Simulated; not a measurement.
Results of PBE (PAW) for chalcopyrite CdSnP2.

Run with plane-wave cutoff 520 eV, 8×8×8 k mesh, Fermi–Dirac smearing 0.01 eV, scalar-relativistic PAW data made under PBE.

Response to compression and expansion (c/a stays at 1.959):

Shape and atoms are relaxed at each volume.

| V (Å³/atom) | P (GPa) | direct gap at Γ (eV) |
|---|---|---|
| 25.139 | 2.57 | 0.433 |
| 25.663 | 1.21 | 0.340 |
| 26.187 | 0.00 | 0.250 |
| 26.711 | -1.08 | 0.163 |
| 27.234 | -2.04 | 0.079 |

A straight line through the gaps at Γ against ln V gives a volume deformation potential dE_g(Γ)/d ln V of -4.4 eV: the gap at Γ widens under compression.

Measured, for comparison: band gap 1.17 eV (temperature not stated, no zero-point or thermal correction, direct or pseudo-direct at Γ; as tabulated in Ghosh et al. (2024), arXiv:2401.16805).

Note: the relaxation could not lower the start's symmetry, so the cell can be a saddle point above a distorted one; the bulk modulus comes from volumes at which shape and atoms were relaxed.

Spin–orbit coupling is not included.
